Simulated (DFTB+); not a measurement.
DFTB+ input (SCC-DFTB): The folder sk holds the Slater-Koster set scc that CP2K ships.

```
Geometry = xyzFormat {
6

C      0.00327342     0.02137882     0.11257968
C      0.09532447     0.42175209     1.31948097
C     -0.04988734    -0.27325839    -1.20303702
H     -0.15282464    -0.23863109     2.15258061
H      0.80620451    -0.68175225    -1.73348371
H     -0.94564319    -0.09885182    -1.79323865
}
Driver = GeometryOptimization {
  Optimizer = Rational {}
  MaxSteps = 500
  OutputPrefix = "geo_end"
  Convergence { GradElem = 1e-5 }
}
Hamiltonian = DFTB {
  SCC = Yes
  SCCTolerance = 1e-8
  MaxSCCIterations = 300
  Charge = -1
  SlaterKosterFiles = Type2FileNames {
    Prefix = "sk/"
    Separator = ""
    Suffix = ".spl"
    LowerCaseTypeName = Yes
  }
  MaxAngularMomentum {
    C = "p"
    H = "s"
  }
  Filling = Fermi { Temperature [K] = 0 }
}
ParserOptions { ParserVersion = 14 }
```

Output:

```
|===============================================================================
|
|  DFTB+ development version
|
|  Copyright (C) 2006 - 2025  DFTB+ developers group
|
|===============================================================================
|
|  When publishing results obtained with DFTB+, please cite the following
|  reference:
|
|    Recent Developments in DFTB+, a Software Package for Efficient Atomistic
|    Quantum Mechanical Simulations, J. Phys. Chem. A 129, 5373−5390 (2025).
|    [https://doi.org/10.1021/acs.jpca.5c01146]
|
|  You should also cite additional publications crediting the parametrization
|  data you use. Please consult the documentation of the SK-files for the
|  references.
|
|===============================================================================

Reading input file 'dftb_in.hsd'
Parser version: 14

--------------------------------------------------------------------------------
Reading SK-files:
./sk/cc.spl
./sk/ch.spl
./sk/hh.spl
Done.

Processed input in HSD format written to 'dftb_pin.hsd'

Starting initialization...
--------------------------------------------------------------------------------
WARNING!
-> Dipole printed for a charged system : origin dependent quantity
Mode:                        Geometry optimisation relaxation
Self consistent charges:     Yes
SCC-tolerance:                 0.100000E-07
Max. scc iterations:                    300
Shell resolved Hubbard:      No
Spin polarisation:           No
Nr. of up electrons:             8.000000
Nr. of down electrons:           8.000000
Periodic boundaries:         No
Electronic solver:           Relatively robust
Mixer:                       Broyden mixer
Mixing parameter:                  0.200000
Nr. of chrg. vec. in memory:            300
Max. SCC-cycles:                        300
Max. nr. of geometry steps:             500
Electronic temperature:              0.100000E-07 H      0.272114E-06 eV
Initial charges:             Set automatically (system chrg:  -0.100E+01)
Included shells:             C:  s, p
                             H:  s
Extra options:
                             Mulliken analysis
Force type                   original

[...]
Total Energy:                       -6.1825666604 H         -168.2362 eV
Extrapolated to 0K:                 -6.1825666604 H         -168.2362 eV
Total Mermin free energy:           -6.1825666604 H         -168.2362 eV
Force related energy:               -6.1825666604 H         -168.2362 eV

>> Charges saved for restart in charges.bin

total energy  -6.1825667E+00 H       energy change -2.8047165E-10 H
gradient norm  1.7590772E-05 H/a0    max. gradient  9.6971799E-06 H/a0
step length    1.8225764E-05 a0      max. step      1.0807740E-05 a0

Geometry converged

 Fermi distribution function

Geometry optimization step: 42

********************************************************************************
 iSCC Total electronic   Diff electronic      SCC error
    5   -0.63744786E+01   -0.53290705E-14    0.81492224E-09
********************************************************************************

 Total charge:    -1.00000000

 Atomic gross charges (e)
 Atom           Charge
    1       0.01848720
    2      -0.61067031
    3      -0.47028487
    4       0.04334686
    5       0.00956132
    6       0.00955981

Nr. of electrons (up):     16.00000000
Atom populations (up)
 Atom       Population
    1       3.98151280
    2       4.61067031
    3       4.47028487
    4       0.95665314
    5       0.99043868
    6       0.99044019

l-shell populations (up)
 Atom Sh.   l       Population
    1   1   0       1.23749313
    1   2   1       2.74401967
    2   1   0       1.40937186
    2   2   1       3.20129845
    3   1   0       1.25858431
    3   2   1       3.21170057
    4   1   0       0.95665314
    5   1   0       0.99043868
    6   1   0       0.99044019

Orbital populations (up)
 Atom Sh.   l   m       Population  Label
    1   1   0   0       1.23749313  s
    1   2   1  -1       0.86312413  p_y
    1   2   1   0       0.89742284  p_z
    1   2   1   1       0.98347271  p_x
    2   1   0   0       1.40937186  s
    2   2   1  -1       1.25473545  p_y
    2   2   1   0       0.90541766  p_z
    2   2   1   1       1.04114534  p_x
    3   1   0   0       1.25858431  s
    3   2   1  -1       1.35122665  p_y
    3   2   1   0       0.92354868  p_z
    3   2   1   1       0.93692525  p_x
    4   1   0   0       0.95665314  s
    5   1   0   0       0.99043868  s
    6   1   0   0       0.99044019  s

Fermi level:                         0.1728018035 H            4.7022 eV
Band energy:                        -1.7263111869 H          -46.9753 eV
TS:                                  0.0000000000 H            0.0000 eV
Band free energy (E-TS):            -1.7263111869 H          -46.9753 eV
Extrapolated E(0K):                 -1.7263111869 H          -46.9753 eV
Input / Output electrons (q):     16.0000000000     16.0000000000

Energy H0:                          -6.5323187157 H         -177.7534 eV
Energy SCC:                          0.1578400783 H            4.2950 eV
Total Electronic energy:            -6.3744786374 H         -173.4584 eV
Repulsive energy:                    0.1919119770 H            5.2222 eV
Total energy:                       -6.1825666604 H         -168.2362 eV
Extrapolated to 0:                  -6.1825666604 H         -168.2362 eV
Total Mermin free energy:           -6.1825666604 H         -168.2362 eV
Force related energy:               -6.1825666604 H         -168.2362 eV

Non-constrained calculation

SCC converged

Full geometry written in geo_end.{xyz|gen}

Warning: dipole moment is not defined absolutely!
Dipole moment:   -0.13713447   -0.44130704   -0.29459321 au
Dipole moment:   -0.34856107   -1.12169070   -0.74878131 Debye

Geometry converged
```

The dipole moment of an ion depends on the origin.
